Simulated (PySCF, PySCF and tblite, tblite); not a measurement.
# C₅H₁₀O: conformers and averaged spectra, part 2 of 2

PySCF and tblite. Atoms count from 0.

### Step 7. Excited states, conformer 1: CAM-B3LYP/def2-SVPD in chloroform

Job settings and geometry (Å):

```
{"job": {"xc": "CAM-B3LYP", "basis": "def2-SVPD", "nstates": 6, "ntriplets": 0, "solvent": "chloroform", "kind": "uv"}, "charge": 0, "multiplicity": 1}
C      2.365429     0.267507     0.263965
C      1.681421    -0.857337     0.119843
O      0.373329    -1.048524    -0.151247
C     -0.476038     0.081202    -0.318063
C     -0.895801     0.652389     1.036359
C     -1.686753    -0.398291    -1.112577
H      3.419785     0.227007     0.461621
H      1.930877     1.247893     0.189575
H      2.166645    -1.821802     0.206911
H      0.056774     0.849182    -0.897361
H     -0.024045     0.940117     1.618510
H     -1.527746     1.524427     0.892044
H     -1.449621    -0.098800     1.594375
H     -1.368323    -0.809686    -2.066750
H     -2.205716    -1.175224    -0.557586
H     -2.367816     0.428883    -1.291032
```

The log of the run:

```text
coarse grid: 12720 points
cycle   1  E = -271.3023338834  dE =  7.174e-01  |g| = 5.335e-01  |ddm| = 6.051e+00
cycle   2  E = -271.3007454280  dE =  1.588e-03  |g| = 5.840e-01  |ddm| = 1.291e+00
cycle   3  E = -271.3615338278  dE = -6.079e-02  |g| = 7.987e-02  |ddm| = 6.394e-01
cycle   4  E = -271.3625729590  dE = -1.039e-03  |g| = 3.283e-02  |ddm| = 1.250e-01
cycle   5  E = -271.3628186749  dE = -2.457e-04  |g| = 7.332e-03  |ddm| = 5.145e-02
cycle   6  E = -271.3628309582  dE = -1.228e-05  |g| = 2.062e-03  |ddm| = 1.237e-02
cycle   7  E = -271.3628320418  dE = -1.084e-06  |g| = 3.154e-04  |ddm| = 4.055e-03
final grid: 120968 points
cycle   8  E = -271.4238022588  dE = -4.429e-05  |g| = 4.003e-03  |ddm| = 8.925e-02
cycle   9  E = -271.4238026999  dE = -4.410e-07  |g| = 4.058e-03  |ddm| = 1.420e-02
cycle  10  E = -271.4238060903  dE = -3.390e-06  |g| = 6.758e-04  |ddm| = 4.964e-03
cycle  11  E = -271.4238061722  dE = -8.185e-08  |g| = 1.949e-04  |ddm| = 9.316e-04
cycle  12  E = -271.4238061809  dE = -8.754e-09  |g| = 2.921e-05  |ddm| = 4.007e-04
cycle  13  E = -271.4238061812  dE = -2.252e-10  |g| = 9.738e-06  |ddm| = 6.427e-05
converged SCF energy = -271.4238061812

Static polarisability (au): isotropic 81.137, principal 70.002 78.298 95.112

Singlet excitations
state   eV       nm        f      main configurations
  1   6.6088    187.6   0.04284   H->L 0.75, H->L+2 0.18
  2   6.8509    181.0   0.30204   H->L+1 0.93
  3   7.1872    172.5   0.04037   H->L+3 0.92
  4   7.6319    162.5   0.01811   H->L+2 0.67, H->L 0.14, H->L+5 0.09
  5   7.9941    155.1   0.02725   H->L+4 0.85
  6   8.4899    146.0   0.00752   H->L+5 0.48, H->L+8 0.24, H->L+9 0.16
```

It took 32 s on 1 thread of Arm Neoverse V1, shared host; peak memory 0.97 GiB.

This run: HOMO -8.06 eV, LUMO 1.50 eV; dipole 1.39 D; S1 6.61 eV.

### Step 8. Excited states, conformer 2: CAM-B3LYP/def2-SVPD in chloroform

Job settings and geometry (Å):

```
{"job": {"xc": "CAM-B3LYP", "basis": "def2-SVPD", "nstates": 6, "ntriplets": 0, "solvent": "chloroform", "kind": "uv"}, "charge": 0, "multiplicity": 1}
C      2.865290     0.344284     0.129173
C      1.676068    -0.022472    -0.319887
O      0.533806     0.599624     0.056418
C     -0.687037    -0.020080    -0.317679
C     -1.770874     1.048732    -0.239604
C     -0.998220    -1.199883     0.604415
H      3.757383    -0.143592    -0.212978
H      2.968597     1.144552     0.838545
H      1.562255    -0.830590    -1.038441
H     -0.603277    -0.385594    -1.354833
H     -1.522511     1.879147    -0.895046
H     -2.729604     0.633494    -0.536662
H     -1.841326     1.422107     0.778396
H     -1.931342    -1.670996     0.307785
H     -0.200852    -1.938973     0.558603
H     -1.085955    -0.850817     1.630385
```

The log of the run:

```text
coarse grid: 12720 points
cycle   1  E = -271.2987704404  dE =  7.123e-01  |g| = 5.516e-01  |ddm| = 6.392e+00
cycle   2  E = -271.2941259901  dE =  4.644e-03  |g| = 6.139e-01  |ddm| = 1.433e+00
cycle   3  E = -271.3623806296  dE = -6.825e-02  |g| = 7.500e-02  |ddm| = 6.773e-01
cycle   4  E = -271.3632694040  dE = -8.888e-04  |g| = 3.267e-02  |ddm| = 1.280e-01
cycle   5  E = -271.3635089022  dE = -2.395e-04  |g| = 7.896e-03  |ddm| = 5.550e-02
cycle   6  E = -271.3635232276  dE = -1.433e-05  |g| = 1.904e-03  |ddm| = 1.228e-02
cycle   7  E = -271.3635242112  dE = -9.835e-07  |g| = 3.781e-04  |ddm| = 4.511e-03
final grid: 120968 points
cycle   8  E = -271.4237943719  dE = -3.863e-05  |g| = 3.739e-03  |ddm| = 9.601e-02
cycle   9  E = -271.4237951130  dE = -7.411e-07  |g| = 3.567e-03  |ddm| = 1.401e-02
cycle  10  E = -271.4237978449  dE = -2.732e-06  |g| = 5.874e-04  |ddm| = 4.921e-03
cycle  11  E = -271.4237979048  dE = -5.997e-08  |g| = 1.800e-04  |ddm| = 7.967e-04
cycle  12  E = -271.4237979121  dE = -7.239e-09  |g| = 3.065e-05  |ddm| = 4.071e-04
cycle  13  E = -271.4237979123  dE = -2.531e-10  |g| = 7.850e-06  |ddm| = 6.781e-05
converged SCF energy = -271.4237979123

Static polarisability (au): isotropic 83.324, principal 70.529 74.955 104.488

Singlet excitations
state   eV       nm        f      main configurations
  1   6.5248    190.0   0.26835   H->L 0.45, H->L+1 0.41, H->L+2 0.10
  2   6.6218    187.2   0.24960   H->L+1 0.51, H->L 0.24, H->L+2 0.16
  3   7.2152    171.8   0.01092   H->L+3 0.77, H->L+4 0.09
  4   7.4316    166.8   0.01323   H->L+2 0.58, H->L 0.20, H->L+6 0.11
  5   7.8399    158.1   0.00930   H->L+4 0.75
  6   8.4045    147.5   0.00300   H->L+5 0.45, H->L+6 0.32, H->L+8 0.11
```

It took 31 s on 1 thread of Arm Neoverse V1, shared host; peak memory 0.98 GiB.

In short: HOMO -7.93 eV, LUMO 1.55 eV; dipole 2.27 D; S1 6.52 eV.

### Step 9. Excited states, conformer 3: CAM-B3LYP/def2-SVPD in chloroform

Job settings and geometry (Å):

```
{"job": {"xc": "CAM-B3LYP", "basis": "def2-SVPD", "nstates": 6, "ntriplets": 0, "solvent": "chloroform", "kind": "uv"}, "charge": 0, "multiplicity": 1}
C      2.590305     0.715492    -0.720969
C      1.324725     0.540732    -0.376143
O      0.782109    -0.696290    -0.247623
C     -0.579744    -0.799468     0.143394
C     -1.528807    -0.176222    -0.881664
C     -0.822167    -0.243305     1.547443
H      3.002296     1.701077    -0.821597
H      3.236438    -0.121935    -0.910139
H      0.674565     1.386475    -0.185209
H     -0.741636    -1.884426     0.160506
H     -1.290478    -0.542336    -1.877642
H     -2.553256    -0.447952    -0.642421
H     -1.451192     0.908686    -0.882316
H     -1.824015    -0.505130     1.876322
H     -0.101050    -0.666402     2.242958
H     -0.725693     0.839949     1.563689
```

The log of the run:

```text
coarse grid: 12720 points
cycle   1  E = -271.2957670152  dE =  7.080e-01  |g| = 5.507e-01  |ddm| = 6.456e+00
cycle   2  E = -271.2929678642  dE =  2.799e-03  |g| = 6.062e-01  |ddm| = 1.527e+00
cycle   3  E = -271.3589508430  dE = -6.598e-02  |g| = 7.627e-02  |ddm| = 7.305e-01
cycle   4  E = -271.3598897122  dE = -9.389e-04  |g| = 3.188e-02  |ddm| = 1.319e-01
cycle   5  E = -271.3601179677  dE = -2.283e-04  |g| = 8.044e-03  |ddm| = 5.728e-02
cycle   6  E = -271.3601327666  dE = -1.480e-05  |g| = 2.063e-03  |ddm| = 1.306e-02
cycle   7  E = -271.3601338853  dE = -1.119e-06  |g| = 3.743e-04  |ddm| = 4.537e-03
final grid: 120968 points
cycle   8  E = -271.4208330384  dE = -4.281e-05  |g| = 3.796e-03  |ddm| = 1.003e-01
cycle   9  E = -271.4208339462  dE = -9.078e-07  |g| = 3.511e-03  |ddm| = 1.542e-02
cycle  10  E = -271.4208366797  dE = -2.734e-06  |g| = 5.728e-04  |ddm| = 5.172e-03
cycle  11  E = -271.4208367332  dE = -5.344e-08  |g| = 2.069e-04  |ddm| = 9.142e-04
cycle  12  E = -271.4208367422  dE = -9.086e-09  |g| = 3.605e-05  |ddm| = 4.326e-04
cycle  13  E = -271.4208367426  dE = -3.371e-10  |g| = 1.225e-05  |ddm| = 1.042e-04
converged SCF energy = -271.4208367426

Static polarisability (au): isotropic 82.638, principal 71.861 72.144 103.909

Singlet excitations
state   eV       nm        f      main configurations
  1   6.5394    189.6   0.02985   H->L 0.71, H->L+2 0.12, H->L+3 0.12
  2   6.5816    188.4   0.48281   H->L+1 0.96
  3   7.1459    173.5   0.00225   H->L+2 0.48, H->L+3 0.39
  4   7.3324    169.1   0.02460   H->L+3 0.39, H->L+2 0.32, H->L 0.19
  5   7.8680    157.6   0.00137   H->L+4 0.90
  6   8.2658    150.0   0.00052   H->L+5 0.43, H-1->L+1 0.14, H->L+10 0.14
```

Wall time 31 s (1 thread of Arm Neoverse V1, shared host); peak memory 0.98 GiB.

In short: HOMO -7.89 eV, LUMO 1.48 eV; dipole 2.46 D; S1 6.54 eV.

### Step 10. The ensemble: properties at PBE0/pcSseg-1 in chloroform

Job settings and geometry (Å):

```
{"job": {"study": "conf", "smiles": "C=COC(C)C", "search": {"seed": 6320, "n_embed": 90, "ff_keep": 18, "window": 3.0, "nmax": 6, "temps": [220, 260, 298.15, 340, 380], "t_ref": 298.15, "order": 0.002}, "level": {"nmr": {"xc": "PBE0", "basis": "pcSseg-1", "solvent": "chloroform"}, "uv": {"xc": "CAM-B3LYP", "basis": "def2-SVPD", "nstates": 6, "ntriplets": 0, "solvent": "chloroform"}}, "kind": "conf"}, "charge": 0, "multiplicity": 1}
C      2.365429     0.267507     0.263965
C      1.681421    -0.857337     0.119843
O      0.373329    -1.048524    -0.151247
C     -0.476038     0.081202    -0.318063
C     -0.895801     0.652389     1.036359
C     -1.686753    -0.398291    -1.112577
H      3.419785     0.227007     0.461621
H      1.930877     1.247893     0.189575
H      2.166645    -1.821802     0.206911
H      0.056774     0.849182    -0.897361
H     -0.024045     0.940117     1.618510
H     -1.527746     1.524427     0.892044
H     -1.449621    -0.098800     1.594375
H     -1.368323    -0.809686    -2.066750
H     -2.205716    -1.175224    -0.557586
H     -2.367816     0.428883    -1.291032
```

The log of the run:

```text
conformer  sym    E(xTB)   E(DFT)   G(298.15 K)  weight  dipole/D
    1     C1      0.000    0.000    0.000   0.5588    1.298
    2     C1      1.153    0.768    0.157   0.4286    2.278
    3     Cs      1.626    2.210    2.248   0.0126    2.482

mean shielding (ppm) by class
class atoms           220 K      260 K   298.15 K      340 K      380 K
  0 C  0             98.222     98.034     97.897     97.782     97.695
  1 C  1             27.367     27.316      27.29      27.28     27.281
  2 O  2            175.263    175.584    175.825    176.038    176.207
  3 C  3            113.731    113.492    113.328    113.196    113.103
  4 C  4,5          163.748    163.681    163.636    163.601    163.578
  5 H  6             27.431     27.429     27.427     27.426     27.425
  6 H  7             27.392     27.378     27.367     27.358     27.351
  7 H  8             25.028     25.031     25.033     25.035     25.035
  8 H  9             27.512      27.52     27.526     27.529     27.532
  9 H  10,11,12      30.425     30.427     30.429      30.43      30.43
```

The search (ETKDG and KDG, MMFF94s, GFN2-xTB) embedded 90 structures, kept 3 distinct ones after the force field and 3 after xTB; 3 were carried on (window 3.0 kcal/mol at the search's own energies). Energies: PBE0/pcSseg-1 in chloroform with D3(BJ).

Conformer by conformer (298 K):

```csv
no.,group,mirror pair,ΔE xTB,ΔE DFT,ΔG,weight (%),μ (D),C0–C1–O2–C3 (°),C1–O2–C3–C4 (°),"A, B, C (GHz)"
1,C1,yes,0.00,0.00,0.00,55.9,1.30,0,-80,"6.38, 2.42, 2.02"
2,C1,yes,1.15,0.77,0.16,42.9,2.28,-170,-160,"7.44, 2.07, 1.76"
3,Cs,no,1.63,2.21,2.25,1.3,2.48,179,63,"6.48, 2.23, 1.96"
```

Energies in kcal/mol. ΔG holds xTB vibrations and rotation, symmetry numbers and mirror pairs.

Weights (%) by temperature:

```csv
no.,220 K,260 K,298 K,340 K,380 K
1,61.9,58.4,55.9,53.8,52.2
2,37.7,40.8,42.9,44.4,45.5
3,0.4,0.8,1.3,1.8,2.4
```

Other ways of weighting, at the same temperature:

```csv
scheme,1,2,3,mean μ (D)
DFT free energy,56,43,1,1.73
"DFT energy, symmetry counted",78,21,1,1.52
DFT energy alone,77,21,2,1.53
"xTB energy, symmetry counted",85,12,3,1.45
xTB free energy,68,27,4,1.61
lowest conformer only,100,0,0,1.30
equal weights,33,33,33,2.02
conformers found from three starts alone,0,100,0,2.28
```

Shifts against references run at the same level (¹H TMS 31.70, ¹³C TMS 187.6, ¹⁷O H2O 342.2 ppm of shielding), by class of atoms, at 298 K:

```csv
atoms,environment,no. 1,no. 2,no. 3,average,measured
C1,alkene carbon bearing oxygen,159.4,161.6,155.1,160.3,–
C0,β carbon of an enol-ether or enamine type C=C,87.3,92.7,93.0,89.7,–
C3,sp3 CH bonded to O,71.1,78.4,74.2,74.3,–
"C4, C5",methyl carbon,23.0,25.2,23.3,24.0,–
H8,hydrogen on an alkene carbon bearing oxygen,6.72,6.59,6.86,6.66,–
H7,hydrogen on a β carbon of an enol-ether or enamine type C=C,4.14,4.57,4.56,4.33,–
H6,hydrogen on a β carbon of an enol-ether or enamine type C=C,4.25,4.30,4.34,4.27,–
H9,hydrogen on an sp3 CH bonded to O,4.29,4.02,4.35,4.17,4.06
"H10, H11, H12 and 3 more",hydrogen on a methyl carbon,1.30,1.23,1.28,1.27,1.23
O2,ether oxygen,170.2,161.7,155.8,166.4,–
```

Measured: solution, not stated per compound (mostly CDCl3 or CCl4); Pretsch, Buehlmann, Badertscher, Structure Determination of Organic Compounds, 4th ed. (2009).

Effective distances for nuclear Overhauser effects, ⟨r⁻⁶⟩^(−1/6) over all pairs of two classes (Å): H6···H7 1.83; H7···H9 2.42; H6···H8 2.43; H8···H9 2.54; H9···H10 2.61; H7···H8 3.07; H7···H10 3.47; H8···H10 3.66.

Lowest and brightest singlet by conformer (CAM-B3LYP/def2-SVPD in chloroform): no. 1 6.61 and 6.85 eV; no. 2 6.52 and 6.52 eV; no. 3 6.54 and 6.58 eV.

### Step 11. Summary of results

What follows sums up all 2 parts.

```
                                         quantity                                                value
                                       conformers  3; the first in weight is no. 1 (C1), 56 % at 298 K
                          root-mean-square dipole                                               1.80 D
averaged ¹³C shifts (PBE0/pcSseg-1 in chloroform)                          160.3, 89.7, 74.3, 24.0 ppm
 averaged ¹H shifts (PBE0/pcSseg-1 in chloroform)                     6.66, 4.33, 4.27, 4.17, 1.27 ppm
```

At 298 K conformer 1 holds 56 % of the ensemble (62 % at 220 K, 52 % at 380 K). Among conformers over 5 %, C3 differs by 7.3 ppm, while the average moves by 0.6 ppm from 220 to 380 K. Against 2 measured ¹H shifts the average misses by 0.08 ppm, the leading conformer alone by 0.15 ppm. Vibration is missing from the shifts, so part of that gap is not the functional's.
